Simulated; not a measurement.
**C6H12: a spread of methods and bases**

Aim: run C6H12 under a spread of inputs, and see what each costs and gives.

The runs use an electronic-structure code, Gaussian basis; the settings change from run to run.

### 1 The relaxed structure

An earlier PBE0-D4 in a triple-zeta def2 set relaxation fixed the geometry.

18 atoms, charge 0, spin multiplicity 1.

Atoms are counted from 1 here; the program's logs count them from 0.

Bond lengths: C1–C2 1.330 Å, C1–H7 1.085 Å, C1–H8 1.085 Å, C2–C3 1.503 Å, C2–C5 1.503 Å, C3–C4 1.524 Å, C3–H9 1.093 Å, C3–H10 1.097 Å, C4–H11 1.093 Å, C4–H12 1.092 Å, C4–H13 1.092 Å, C5–C6 1.524 Å, C5–H14 1.093 Å, C5–H15 1.097 Å, C6–H16 1.092 Å, C6–H17 1.092 Å, C6–H18 1.093 Å. Angles: C2–C1–H7 121.5°, C2–C1–H8 121.5°, H7–C1–H8 117.0°, C1–C2–C3 121.2°, C1–C2–C5 121.2°, C3–C2–C5 117.6°, C2–C3–C4 113.8°, C2–C3–H9 108.7°, C2–C3–H10 109.2°, C4–C3–H9 109.7°, C4–C3–H10 108.9°, H9–C3–H10 106.2°, C3–C4–H11 110.9°, C3–C4–H12 110.7°, C3–C4–H13 111.8°, H11–C4–H12 108.0°, H11–C4–H13 107.8°, H12–C4–H13 107.5° and more.

As a file:

```
C    -0.98538   -1.61627   -0.99593
C    -0.37237   -0.61162   -0.37705
C     0.71270   -0.86453    0.63110
C     2.04231   -0.20567    0.28214
C    -0.74008    0.81743   -0.66040
C    -1.19964    1.58976    0.57087
H    -0.72105   -2.64972   -0.79781
H    -1.77204   -1.43904   -1.72181
H     0.85233   -1.94388    0.73337
H     0.38477   -0.50332    1.61327
H     2.39681   -0.53643   -0.69722
H     2.80536   -0.46034    1.02089
H     1.96142    0.88351    0.25669
H    -1.52613    0.83383   -1.41986
H     0.12247    1.33212   -1.10055
H    -1.49635    2.60571    0.30132
H    -0.40842    1.66735    1.32018
H    -2.05671    1.10109    1.04079
```

### 2 wB97X-V/aug-cc-pVDZ

This run has atoms shaken by 0.08 Å, density fitting with cc-pVTZ-jkfit.

in.yaml reads:

```yaml
crystal:
  periodic: [false, false, false]
  atoms:
    - {symbol: C, position_ang: [-1.023089, -1.632692, -1.009527]}
    - {symbol: C, position_ang: [-0.376268, -0.575290, -0.379772]}
    - {symbol: C, position_ang: [0.654990, -0.740630, 0.403585]}
    - {symbol: C, position_ang: [2.033222, -0.195248, 0.300527]}
    - {symbol: C, position_ang: [-0.605995, 0.837546, -0.704096]}
    - {symbol: C, position_ang: [-1.252942, 1.639446, 0.527278]}
    - {symbol: H, position_ang: [-0.687926, -2.613536, -0.709077]}
    - {symbol: H, position_ang: [-1.800525, -1.321835, -1.654904]}
    - {symbol: H, position_ang: [0.698109, -2.022997, 0.742629]}
    - {symbol: H, position_ang: [0.462628, -0.501239, 1.572259]}
    - {symbol: H, position_ang: [2.204866, -0.628943, -0.566214]}
    - {symbol: H, position_ang: [2.724902, -0.483988, 1.097410]}
    - {symbol: H, position_ang: [1.905147, 0.876618, 0.165029]}
    - {symbol: H, position_ang: [-1.561651, 0.794107, -1.453389]}
    - {symbol: H, position_ang: [0.166762, 1.418284, -1.124237]}
    - {symbol: H, position_ang: [-1.548655, 2.740053, 0.276751]}
    - {symbol: H, position_ang: [-0.429719, 1.640556, 1.398694]}
    - {symbol: H, position_ang: [-1.971679, 1.063462, 1.136644]}
basis:
  gaussian: {orbitals: aug-cc-pVDZ, fitting: {mean_field: cc-pVTZ-jkfit}}
hamiltonian: {xc: {name: wB97X-V}}
output: {forces: true}
```

Command:

```console
$ dft run in.yaml --threads 2 --pin off --events-out ev --progress --plain --max-ram 31744MiB --backend cpu
```

The log of the run, shortened:

```text
Functional definition: wB97X-V
  name "wB97X-V"
  cite "Mardirossian & Head-Gordon, Phys. Chem. Chem. Phys. 16, 9904 (2014) doi:10.1039/C3CP54374A"
  cite "Becke, J. Chem. Phys. 107, 8554 (1997) doi:10.1063/1.475007"
  cite "Vydrov & Van Voorhis, J. Chem. Phys. 133, 244103 (2010) doi:10.1063/1.3521275"
[...]
      + integral(e_c_pw_opposite_spin*poly(b97_u_opposite, cos0, cos1)) + vv10(b, c)
834 factors; integrals over basis functions are off by at most 1.6e-1 eV
834 factors; integrals over basis functions are off by at most 8.4e-4 eV
[...]
mean field -6412.76816765 eV, -235.6648834308 hartree, gradient 3.1e-5 eV, S^2 0.000000; 0 other end points of the search recorded, 0 dependent functions left out
[...]
reference -6412.76816243 eV, -235.6648832391 hartree; 24, 24 occupied and 222, 222 virtual orbitals, 834 factors
Total energy: -6412.76816243 eV, -235.6648832391 hartree
Atom 0 at    -1.023089    -1.632692    -1.009527 Å, force     1.866560     3.014776     2.197484 eV/Å
Atom 1 at    -0.376268    -0.575290    -0.379772 Å, force    -5.458569    -0.741872    -6.637526 eV/Å
Atom 2 at     0.654990    -0.740630     0.403585 Å, force     5.426133    -6.751889    13.078740 eV/Å
Atom 3 at     2.033222    -0.195248     0.300527 Å, force    -1.309746     1.953228     1.989340 eV/Å
Atom 4 at    -0.605995     0.837546    -0.704096 Å, force    -7.129447     1.146336    -0.467685 eV/Å
Atom 5 at    -1.252942     1.639446     0.527278 Å, force     2.953513     0.509486     1.585186 eV/Å
Atom 6 at    -0.687926    -2.613536    -0.709077 Å, force    -0.369416    -0.593497    -0.353240 eV/Å
Atom 7 at    -1.800525    -1.321835    -1.654904 Å, force    -1.158065    -0.507999    -0.994198 eV/Å
Atom 8 at     0.698109    -2.022997     0.742629 Å, force     0.431183     3.210819    -1.392388 eV/Å
Atom 9 at     0.462628    -0.501239     1.572259 Å, force    -0.767416     0.095560    -2.119882 eV/Å
Atom 10 at     2.204866    -0.628943    -0.566214 Å, force     2.881739    -1.733721    -4.967612 eV/Å
Atom 11 at     2.724902    -0.483988     1.097410 Å, force    -0.241371     0.059380    -0.020186 eV/Å
Atom 12 at     1.905147     0.876618     0.165029 Å, force     0.675459     0.496284     0.127903 eV/Å
Atom 13 at    -1.561651     0.794107    -1.453389 Å, force     2.377119     0.507806     1.032605 eV/Å
Atom 14 at     0.166762     1.418284    -1.124237 Å, force     1.351802     0.526789    -0.698178 eV/Å
Atom 15 at    -1.548655     2.740053     0.276751 Å, force     0.330582    -2.046549     0.451716 eV/Å
Atom 16 at    -0.429719     1.640556     1.398694 Å, force    -1.155776     0.706275    -1.829465 eV/Å
Atom 17 at    -1.971679     1.063462     1.136644 Å, force    -0.704284     0.148789    -0.982614 eV/Å
Dipole moment:     0.090873     0.122557     0.056980 e Å
```

It took 16 s on 2 threads of AMD EPYC 7R13, shared host; peak memory 1 GiB.

Largest force 15.687 eV/Å, dipole 0.78 D.

### 3 r2SCANh/aug-pcseg-2

Options: charge -1, multiplicity 2, D3(BJ) dispersion, high accuracy, the search for lower states set to full.

in.yaml reads:

```yaml
crystal:
  periodic: [false, false, false]
  atoms:
    - {symbol: C, position_ang: [-0.985376, -1.616275, -0.995927]}
    - {symbol: C, position_ang: [-0.372374, -0.611622, -0.377052]}
    - {symbol: C, position_ang: [0.712697, -0.864534, 0.631103]}
    - {symbol: C, position_ang: [2.042312, -0.205671, 0.282142]}
    - {symbol: C, position_ang: [-0.740080, 0.817428, -0.660396]}
    - {symbol: C, position_ang: [-1.199642, 1.589758, 0.570867]}
    - {symbol: H, position_ang: [-0.721046, -2.649721, -0.797807]}
    - {symbol: H, position_ang: [-1.772036, -1.439037, -1.721812]}
    - {symbol: H, position_ang: [0.852328, -1.943875, 0.733374]}
    - {symbol: H, position_ang: [0.384773, -0.503317, 1.613272]}
    - {symbol: H, position_ang: [2.396810, -0.536430, -0.697217]}
    - {symbol: H, position_ang: [2.805363, -0.460338, 1.020886]}
    - {symbol: H, position_ang: [1.961425, 0.883513, 0.256690]}
    - {symbol: H, position_ang: [-1.526130, 0.833831, -1.419862]}
    - {symbol: H, position_ang: [0.122466, 1.332122, -1.100552]}
    - {symbol: H, position_ang: [-1.496353, 2.605711, 0.301321]}
    - {symbol: H, position_ang: [-0.408417, 1.667346, 1.320178]}
    - {symbol: H, position_ang: [-2.056711, 1.101090, 1.040795]}
basis:
  gaussian: {orbitals: aug-pcseg-2}
total_charge: -1
magnetization: {spin_polarized: true, initial_magnetization: 1}
hamiltonian: {xc: {name: r2SCANh}, dispersion: d3bj}
accuracy: high
scf: {lower_state_search: full}
output: {forces: true}
```

Command:

```console
$ dft run in.yaml --threads 2 --pin off --events-out ev --progress --plain --max-ram 31744MiB --backend cuda --devices 0, --max-vram 18GiB
```

The log of the run, shortened:

```text
Warning: the engine holds no damping parameters fitted to this dispersion correction and functional, so the run takes those fitted to r2scanh beside the three-body term, which d3bj leaves out (hamiltonian.dispersion, under Limitations)
Functional definition: r2SCANh
  name "r2SCANh"
  cite "Bursch, Neugebauer, Ehlert & Grimme, J. Chem. Phys. 156, 134105 (2022) doi:10.1063/5.0086040"
  cite "Furness, Kaplan, Ning, Perdew & Sun, J. Phys. Chem. Lett. 11, 8208 (2020) doi:10.1021/acs.jpclett.0c02405"
  cite "Furness, Kaplan, Ning, Perdew & Sun, J. Phys. Chem. Lett. 11, 9248 (2020) doi:10.1021/acs.jpclett.0c03077"
  parent r2scan
[...]
7981 factors; integrals over basis functions are off by at most 3.2e-9 eV
[...]
mean field -6415.26409620 eV, -235.7566071133 hartree, gradient 1.0e-7 eV, S^2 0.750129; 14 other end points of the search recorded, 0 dependent functions left out
[...]
reference -6415.26413499 eV, -235.7566085388 hartree; 25, 24 occupied and 527, 528 virtual orbitals, 7981 factors
[...]
Atom 7 at    -1.772036    -1.439037    -1.721812 Å, force     0.059509    -0.000777     0.057930 eV/Å
Atom 8 at     0.852328    -1.943875     0.733374 Å, force    -0.004035     0.072442    -0.001052 eV/Å
Atom 9 at     0.384773    -0.503317     1.613272 Å, force     0.026168    -0.012759    -0.077371 eV/Å
Atom 10 at     2.396810    -0.536430    -0.697217 Å, force    -0.029496     0.018013     0.064489 eV/Å
Atom 11 at     2.805363    -0.460338     1.020886 Å, force    -0.051049     0.020639    -0.049004 eV/Å
Atom 12 at     1.961425     0.883513     0.256690 Å, force     0.007724    -0.087304     0.016177 eV/Å
Atom 13 at    -1.526130     0.833831    -1.419862 Å, force     0.051880     0.007081     0.050195 eV/Å
Atom 14 at     0.122466     1.332122    -1.100552 Å, force    -0.057140    -0.038328     0.045912 eV/Å
Atom 15 at    -1.496353     2.605711     0.301321 Å, force     0.022164    -0.067371     0.020228 eV/Å
Atom 16 at    -0.408417     1.667346     1.320178 Å, force    -0.057793     0.005045    -0.067767 eV/Å
Atom 17 at    -2.056711     1.101090     1.040795 Å, force     0.057456     0.027151    -0.036118 eV/Å
Dipole moment:    -0.465454    -0.761550    -0.469932 e Å
```

Wall time 2.5 min (1 × H100 (card shared with other runs) with 2 threads of AMD EPYC 7R13, shared host); peak host memory 2.3 GiB.

Largest force 0.178 eV/Å, ⟨S²⟩ 0.750.

### 4 B3LYP5/def2-SVP

Set apart from the defaults: charge +1, multiplicity 2, restricted open-shell orbitals.

in.yaml: that of step 3 with these lines changed.

```diff
@@ -22,8 +22,6 @@
 basis:
-  gaussian: {orbitals: aug-pcseg-2}
-total_charge: -1
-magnetization: {spin_polarized: true, initial_magnetization: 1}
-hamiltonian: {xc: {name: r2SCANh}, dispersion: d3bj}
-accuracy: high
-scf: {lower_state_search: full}
+  gaussian: {orbitals: def2-SVP}
+total_charge: 1
+magnetization: {spin_polarized: false, initial_magnetization: 1}
+hamiltonian: {xc: {name: B3LYP5}}
 output: {forces: true}
```

Command:

```console
$ dft run in.yaml --threads 2 --pin off --events-out ev --progress --plain --max-ram 31744MiB --backend cpu
```

The log of the run, shortened:

```text
Functional definition: B3LYP5
  name "B3LYP5"
  cite "Stephens, Devlin, Chabalowski & Frisch, J. Phys. Chem. 98, 11623 (1994) doi:10.1021/j100096a001"
  cite "Becke, Phys. Rev. A 38, 3098 (1988) doi:10.1103/PhysRevA.38.3098"
  cite "Lee, Yang & Parr, Phys. Rev. B 37, 785 (1988) doi:10.1103/PhysRevB.37.785"
  cite "Vosko, Wilk & Nusair, Can. J. Phys. 58, 1200 (1980) doi:10.1139/p80-159"
[...]
1496 factors; integrals over basis functions are off by at most 1.4e-3 eV
[...]
mean field -6399.43251291 eV, -235.1748071583 hartree, gradient 6.1e-5 eV, S^2 0.750000; 0 other end points of the search recorded, 0 dependent functions left out
[...]
reference -6399.43280412 eV, -235.1748178599 hartree; 24, 23 occupied and 120, 121 virtual orbitals, 1496 factors
Total energy: -6399.43280412 eV, -235.1748178599 hartree
[...]
Atom 8 at     0.852328    -1.943875     0.733374 Å, force     0.031372    -0.281529     0.094937 eV/Å
Atom 9 at     0.384773    -0.503317     1.613272 Å, force    -0.220053     0.275719     0.321115 eV/Å
Atom 10 at     2.396810    -0.536430    -0.697217 Å, force     0.099599    -0.141474    -0.226549 eV/Å
Atom 11 at     2.805363    -0.460338     1.020886 Å, force     0.077346    -0.148398     0.225211 eV/Å
Atom 12 at     1.961425     0.883513     0.256690 Å, force    -0.005131     0.273552     0.041378 eV/Å
Atom 13 at    -1.526130     0.833831    -1.419862 Å, force    -0.173907     0.049178    -0.237372 eV/Å
Atom 14 at     0.122466     1.332122    -1.100552 Å, force     0.455593     0.111867    -0.079318 eV/Å
Atom 15 at    -1.496353     2.605711     0.301321 Å, force    -0.050575     0.191279    -0.199195 eV/Å
Atom 16 at    -0.408417     1.667346     1.320178 Å, force     0.211213     0.063759     0.167326 eV/Å
Atom 17 at    -2.056711     1.101090     1.040795 Å, force    -0.253434    -0.109639     0.070680 eV/Å
Dipole moment:    -0.248634    -0.407874    -0.251059 e Å
```

It took 6.5 s on 2 threads of AMD EPYC 7R13, shared host; peak memory 0.45 GiB.

Largest force 5.981 eV/Å.

### 5 LC-wPBE/def2-SVP

Set apart from the defaults: relativity set to none, the search for lower states set to light.

in.yaml: that of step 4 with these lines changed.

```diff
@@ -23,5 +23,4 @@
   gaussian: {orbitals: def2-SVP}
-total_charge: 1
-magnetization: {spin_polarized: false, initial_magnetization: 1}
-hamiltonian: {xc: {name: B3LYP5}}
+hamiltonian: {xc: {name: LC-wPBE}, pseudopotentials: {relativity: none}}
+scf: {lower_state_search: light}
 output: {forces: true}
```

Same command.

The log of the run, shortened:

```text
Functional definition: LC-wPBE
  name "LC-wPBE"
  cite "Vydrov & Scuseria, J. Chem. Phys. 125, 234109 (2006) doi:10.1063/1.2409292"
  cite "Heyd & Scuseria, J. Chem. Phys. 120, 7274 (2004) doi:10.1063/1.1668634"
  cite "Ernzerhof & Perdew, J. Chem. Phys. 109, 3313 (1998) doi:10.1063/1.476928"
  cite "Perdew, Burke & Ernzerhof, Phys. Rev. Lett. 77, 3865 (1996) doi:10.1103/PhysRevLett.77.3865"
  parent pbe
[...]
1644 factors; their error is unknown
528 factors; integrals over basis functions are off by at most 2.1e-5 eV
[...]
mean field -6409.17276540 eV, -235.5327548350 hartree, gradient 2.0e-5 eV, S^2 0.000000; 0 other end points of the search recorded, 0 dependent functions left out
[...]
reference -6409.17276540 eV, -235.5327548352 hartree; 24, 24 occupied and 120, 120 virtual orbitals, 1644 factors
Total energy: -6409.17276540 eV, -235.5327548352 hartree
[...]
Atom 8 at     0.852328    -1.943875     0.733374 Å, force     0.033021    -0.218726     0.035985 eV/Å
Atom 9 at     0.384773    -0.503317     1.613272 Å, force    -0.074544     0.043246     0.185651 eV/Å
Atom 10 at     2.396810    -0.536430    -0.697217 Å, force     0.087370    -0.068809    -0.213123 eV/Å
Atom 11 at     2.805363    -0.460338     1.020886 Å, force     0.179817    -0.048069     0.151421 eV/Å
Atom 12 at     1.961425     0.883513     0.256690 Å, force     0.000105     0.242422     0.001470 eV/Å
Atom 13 at    -1.526130     0.833831    -1.419862 Å, force    -0.155632     0.017718    -0.160327 eV/Å
Atom 14 at     0.122466     1.332122    -1.100552 Å, force     0.153018     0.084884    -0.106305 eV/Å
Atom 15 at    -1.496353     2.605711     0.301321 Å, force    -0.071846     0.224915    -0.042432 eV/Å
Atom 16 at    -0.408417     1.667346     1.320178 Å, force     0.168913     0.035226     0.170214 eV/Å
Atom 17 at    -2.056711     1.101090     1.040795 Å, force    -0.190082    -0.098961     0.109085 eV/Å
Dipole moment:     0.055137     0.090329     0.055749 e Å
```

Run time: 2.9 s. Hardware: 2 threads of AMD EPYC 7R13, shared host; peak memory 0.29 GiB.

Largest force 0.321 eV/Å, dipole 0.57 D.

### 6 r2SCAN/def2-mTZVP

Options: D4 dispersion.

in.yaml: that of step 5 with these lines changed.

```diff
@@ -22,5 +22,3 @@
 basis:
-  gaussian: {orbitals: def2-SVP}
-hamiltonian: {xc: {name: LC-wPBE}, pseudopotentials: {relativity: none}}
-scf: {lower_state_search: light}
-output: {forces: true}
+  gaussian: {orbitals: def2-mTZVP}
+hamiltonian: {xc: {name: r2SCAN}, dispersion: d4}
```

Launched as before.

The log of the run:

```text
Functional definition: r2SCAN
  name "r2SCAN"
  cite "Furness, Kaplan, Ning, Perdew & Sun, J. Phys. Chem. Lett. 11, 8208 (2020) doi:10.1021/acs.jpclett.0c02405"
  cite "Furness, Kaplan, Ning, Perdew & Sun, J. Phys. Chem. Lett. 11, 9248 (2020) doi:10.1021/acs.jpclett.0c03077"
  parent r2scan
  parameter k0 = 0.174
  parameter k1 = 0.065
  parameter a1 = 4.9479
  exchange = r2scan_x(k0 = k0, k1 = k1, a1 = a1)
  correlation = r2scan_c
1632 factors; their error is unknown
mean field evaluation 1: about -6396.8034 eV, gradient 8.7e1 eV
mean field evaluation 2: about -6380.9168 eV, gradient 1.1e2 eV
mean field evaluation 4: about -6414.7639 eV, gradient 1.2e1 eV
mean field evaluation 8: about -6415.1373 eV, gradient 2.2e-1 eV
mean field evaluation 16: about -6415.0282 eV, gradient 2.9e-4 eV
mean field -6415.02815958 eV, -235.7479366025 hartree, gradient 2.8e-5 eV, S^2 0.000000; 0 other end points of the search recorded, 0 dependent functions left out
reference -6415.02817397 eV, -235.7479371311 hartree; 24, 24 occupied and 126, 126 virtual orbitals, 1632 factors
Total energy: -6415.13056343 eV, -235.7516998744 hartree
```

Wall time 3.9 s (2 threads of AMD EPYC 7R13, shared host); peak memory 0.26 GiB.

### 7 revPBE0/def2-TZVPP

This run has charge +1, multiplicity 2, restricted open-shell orbitals, atoms shaken by 0.15 Å, density fitting with cc-pVTZ-jkfit, D3(BJ) with three-body dispersion.

in.yaml reads:

```yaml
crystal:
  periodic: [false, false, false]
  atoms:
    - {symbol: C, position_ang: [-0.916266, -1.836627, -0.981465]}
    - {symbol: C, position_ang: [-0.287940, -0.833854, -0.390055]}
    - {symbol: C, position_ang: [0.758182, -0.853448, 0.593765]}
    - {symbol: C, position_ang: [2.187632, 0.051892, 0.613216]}
    - {symbol: C, position_ang: [-0.788901, 0.888305, -0.702538]}
    - {symbol: C, position_ang: [-1.153125, 1.611319, 0.911542]}
    - {symbol: H, position_ang: [-0.802207, -2.767749, -0.620763]}
    - {symbol: H, position_ang: [-1.783927, -1.181294, -1.820275]}
    - {symbol: H, position_ang: [1.088509, -1.879871, 0.735676]}
    - {symbol: H, position_ang: [0.445935, -0.658527, 1.523552]}
    - {symbol: H, position_ang: [2.138189, -0.579812, -0.547386]}
    - {symbol: H, position_ang: [2.450387, -0.387711, 0.849866]}
    - {symbol: H, position_ang: [1.913653, 0.809017, 0.242555]}
    - {symbol: H, position_ang: [-1.478464, 0.888765, -1.218749]}
    - {symbol: H, position_ang: [0.048979, 1.278556, -1.285594]}
    - {symbol: H, position_ang: [-1.469726, 2.372485, 0.079139]}
    - {symbol: H, position_ang: [-0.529309, 1.641654, 1.366143]}
    - {symbol: H, position_ang: [-2.061514, 1.151171, 0.814743]}
basis:
  gaussian: {orbitals: def2-TZVPP, fitting: {mean_field: cc-pVTZ-jkfit}}
total_charge: 1
magnetization: {spin_polarized: false, initial_magnetization: 1}
hamiltonian: {xc: {name: revPBE0}, dispersion: d3bjatm}
```

Command:

```console
$ dft run in.yaml --threads 2 --pin off --events-out ev --progress --plain --max-ram 31744MiB --backend cuda --devices 0, --max-vram 18GiB
```

The log of the run, shortened:

```text
Functional definition: revPBE0
  name "revPBE0"
  cite "Zhang & Yang, Phys. Rev. Lett. 80, 890 (1998) doi:10.1103/PhysRevLett.80.890"
  cite "Adamo & Barone, J. Chem. Phys. 110, 6158 (1999) doi:10.1063/1.478522"
  cite "Perdew, Burke & Ernzerhof, Phys. Rev. Lett. 77, 3865 (1996) doi:10.1103/PhysRevLett.77.3865"
[...]
834 factors; integrals over basis functions are off by at most 6.9e-1 eV
[...]
mean field -6378.54506886 eV, -234.4072077475 hartree, gradient 4.0e-6 eV, S^2 0.750000; 5 other end points of the search recorded, 0 dependent functions left out
reference -6378.54511281 eV, -234.4072093625 hartree; 24, 23 occupied and 330, 331 virtual orbitals, 834 factors
Total energy: -6379.41752393 eV, -234.4392698799 hartree
```

It took 6 s on 1 × H100 (card shared with other runs) with 2 threads of AMD EPYC 7R13, shared host; peak host memory 0.88 GiB.

(Part 1 of 2 ends here.)
